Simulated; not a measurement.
# Formaldehyde (CH2O): one species, many methods

Aim: compute formaldehyde (CH2O) with functionals from several rungs and with coupled cluster, and see how far each lands from CCSD(T) at the basis-set limit for the atomisation energy.

Program: an electronic-structure code, Gaussian basis. Level of theory: functionals in def2-TZVPP, the program's frozen cores in correlated methods. These are calculated values, not measurements.

Levels to be run: LDA (SPW92), PBE-D4, revPBE-D4, BLYP-D4, r2SCAN-D4, B97M-V, PBE0-D4, B3LYP-D4, r2SCANh-D4, r2SCAN0-D4, HSE06-D4, BHLYP-D4, CAM-B3LYP-D4, LC-ωPBE, ωB97X-V, ωB97M-V, B2PLYP, PBE-QIDH; CCSD(T)/def2-SVP; CCSD(T)/def2-TZVPP; CCSD(T)/def2-QZVPP; extrapolation to the limit; RPA on PBE.

## Step 1: The relaxed structure

All runs share one geometry, relaxed beforehand with PBE0-D4 in a triple-zeta def2 set.

SMILES `C=O`, 4 atoms, charge 0, spin multiplicity 1.

Atoms are counted from 1 here; the program's logs count them from 0.

Bond lengths: C1–O2 1.195 Å, C1–H3 1.109 Å, C1–H4 1.109 Å. Angles: O2–C1–H3 122.0°, O2–C1–H4 122.0°, H3–C1–H4 115.9°.

As a file:

```
C    -0.0028   -0.0022   -0.0033
O     0.6920    0.5444    0.8013
H    -0.5448    0.5597   -0.7905
H    -0.1443   -1.1019   -0.0075
```

## Step 2: LDA

This LDA is Slater exchange with PW92 correlation.

in.yaml reads:

```yaml
crystal:
  periodic: [false, false, false]
  atoms:
    - {symbol: C, position_ang: [-0.002831, -0.002224, -0.003278]}
    - {symbol: O, position_ang: [0.692010, 0.544353, 0.801308]}
    - {symbol: H, position_ang: [-0.544833, 0.559743, -0.790486]}
    - {symbol: H, position_ang: [-0.144345, -1.101872, -0.007544]}
basis:
  gaussian: {orbitals: def2-TZVPP}
hamiltonian: {xc: lda}
output: {orbitals: {seedname: orbitals}}
```

Started as:

```console
dft run in.yaml --threads 2 --pin off --events-out ev --progress --plain --max-ram 32768MiB --backend cpu
```

After this run come: PBE-D4 (GGA); revPBE-D4 (GGA); BLYP-D4 (GGA); r2SCAN-D4 (meta-GGA); B97M-V (meta-GGA); B3LYP-D4 (hybrid); r2SCANh-D4 (hybrid); r2SCAN0-D4 (hybrid); HSE06-D4 (hybrid); BHLYP-D4 (hybrid); CAM-B3LYP-D4 (range-separated); LC-ωPBE (range-separated); ωB97X-V (range-separated); ωB97M-V (range-separated); B2PLYP (double hybrid); PBE-QIDH (double hybrid); CCSD(T) in def2-SVP; CCSD(T) in def2-TZVPP; CCSD(T) in def2-QZVPP; RPA on PBE orbitals.

Q: Predict the results of all the runs planned. Wanted: atomisation energy, CCSD(T)/CBS; farthest beyond LDA; mean size of error, GGA; mean size of error, meta-GGA; mean size of error, hybrid; mean size of error, range-separated; mean size of error, double hybrid; gap, smallest and largest; T1 diagnostic.

As calculated:

```
                               quantity                                                                                            value
        atomisation energy, CCSD(T)/CBS                                                                                    1561.8 kJ/mol
  functionals within 7.8 kJ/mol (0.5 %)  r2SCAN-D4, B97M-V, PBE0-D4, B3LYP-D4, HSE06-D4, CAM-B3LYP-D4, LC-ωPBE, ωB97X-V, ωB97M-V, B2PLYP
                    farthest beyond LDA                                                                          BHLYP-D4 (-74.9 kJ/mol)
                mean size of error, GGA                                                                                      29.6 kJ/mol
           mean size of error, meta-GGA                                                                                       1.0 kJ/mol
             mean size of error, hybrid                                                                                      23.9 kJ/mol
    mean size of error, range-separated                                                                                       4.1 kJ/mol
      mean size of error, double hybrid                                                                                      14.0 kJ/mol
              gap, smallest and largest                                                        3.49 eV (LDA (SPW92)), 11.92 eV (LC-ωPBE)
                          T1 diagnostic                                                                                           0.0153
triples share of the correlation energy                                                                                            3.9 %
```

**Reading.** LDA overbinds by 252.5 kJ/mol (16 %). PBE-D4 is off by +54.9 kJ/mol. Double hybrids carry the basis error of their MP2 part in triple zeta, and no dispersion term here, so their miss is partly the set-up's. The rungs meta-GGA, range-separated miss on average by less than the doubt on the reference (7.8 kJ/mol), so they tie. Misses under about 7.8 kJ/mol are within the doubt on the reference itself, which lacks core-valence correlation, relativity and higher excitations. Hartree-Fock recovers 69 % of the binding; the rest is correlation. CCSD(T) in def2-SVP is off by -69.5 kJ/mol, so the small basis spoils what the method gains. Orbital gaps span 3.5 to 11.9 eV; exact exchange widens them.

**Sources of the measured values.**

Formaldehyde is a planar molecule in its electronic ground state, X̃ ¹A₁. The ground-state rotational constants from earlier work, based on microwave frequencies and combination differences, are A″ = 281970.572 ± 0.024 MHz, B″ = 38836.0455 ± 0.0013 MHz and C″ = 34002.2034 ± 0.0012 MHz, as quoted in [1]. A fit to the Doppler-limited ultraviolet 2₀¹4₀³ band of the vapour at 293 K and 50 Pa gives 281970.85 ± 0.27, 38836.53 ± 0.27 and 34002.67 ± 0.16 MHz [1]. The two sets differ by less than 0.5 MHz, though for C″ this is about three times the fit uncertainty; the earlier set is the more precise. All these constants include zero-point motion. Those of the equilibrium structure are higher, by roughly 1 % for A and less for B and C.

The near-ultraviolet absorption leads to the Ã ¹A₂ state, which is pyramidal at equilibrium. Laser absorption at 293 K places the origin of the 2₀¹4₀³ band at 30340.08 cm⁻¹ and that of the 2₀²4₀¹ band at 919120592 ± 48 MHz, where the uncertainty is that of the fit only and the absolute accuracy is about 600 MHz [1]. Both upper levels carry quanta of C=O stretching and out-of-plane bending, so neither origin is a vertical or a 0–0 excitation energy. The upper-state constants A′, B′ and C′ are 246402.8 ± 4.0, 33158.0 ± 1.9 and 30268.8 ± 2.3 MHz for the level 2¹4³, and 259111.6 ± 4.3, 32952.3 ± 3.3 and 29764.4 ± 3.9 MHz for 2²4¹ [1]. Data at the high-wavenumber end were excluded from the 2₀¹4₀³ fit because line positions there were strongly perturbed [1].

Dual-comb spectroscopy of the vapour, at a resolution of 50 GHz, identified individual rovibronic transitions at 873.8, 874.6 and 875.4 THz (each ± 0.1 THz) in the 4₀³ band, and at 884.5 ± 0.2, 885.3 ± 0.2 and 886.2 ± 0.1 THz in the 2₀¹4₀¹ band [2]. These are not band maxima.

Photoionization of the gas, made by pyrolysis of paraformaldehyde, gives an appearance energy of 10.88 ± 0.04 eV for H₂CO⁺, from a linear extrapolation at threshold [3]. The source finds it in excellent agreement with the literature ionization energy [3].

The vibrational frequencies come from molecules in cold solids. In an argon matrix at 11 K, formaldehyde from irradiated methanol ice has its C=O stretch at 1742.1 cm⁻¹ and its CH₂ scissoring mode at 1499.1 cm⁻¹ [5]. Formaldehyde ice at 15 K absorbs near 1727 cm⁻¹ and at 1499 and 1253 cm⁻¹ [4]; the last band is probably the CH₂ rock. Formaldehyde formed from OCS and hydrogen atoms on amorphous water ice at 10 K has bands at 1720 and 1500 cm⁻¹ [6]. The C=O stretch is thus 15 to 22 cm⁻¹ lower in the ices than in argon, presumably through stronger intermolecular interactions, while the scissoring mode hardly moves. For the C=O stretch, the argon value is the closest of these to the free molecule. Harmonic frequencies for both modes lie higher than the observed fundamentals, by roughly 30 cm⁻¹, because of anharmonicity.

Sources

[1] "Spectroscopy of formaldehyde in the 30140-30790cm^-1 range" (2008, arXiv:0804.0207)
[2] "Broadband near-ultraviolet dual comb spectroscopy" (2023, arXiv:2312.07038)
[3] "Experimental Characterization of the Isomer-Selective Generation of the Astrochemically Relevant Hydroxymethylene Radical Cation (HCOH•+/DCOH•+)" (2024, doi:10.1021/acs.jpclett.4c02374)
[4] "H-atom addition and abstraction reactions in mixed CO, H2CO and CH3OH ices: an extended view on complex organic molecule formation" (2016, arXiv:1606.01049)
[5] "VIZSLA -- Versatile Ice Zigzag Sublimation Setup for Laboratory Astrochemistry" (2021, arXiv:2107.00445)
[6] "Successive H-atom addition to solid OCS on compact amorphous solid water" (2021, arXiv:2109.02296)

Run times: 22 of the runs behind this (inputs of 4 atoms) took 0.2 to 7 s of wall time each (median 0.55 s), on 2 threads (processor not recorded). Among them: CCSD(T)/def2-SVP single point, 0.3 s; PBE0-D4/def2-TZVPP single point, 0.35 s; PBE-D4/def2-TZVPP single point, 0.4 s; r2SCAN0-D4/def2-TZVPP single point, 0.7 s; CCSD(T)/def2-TZVPP single point, 1 s; CCSD(T)/def2-QZVPP single point, 7 s. Each time covers all that its run computed. The program was a development build.
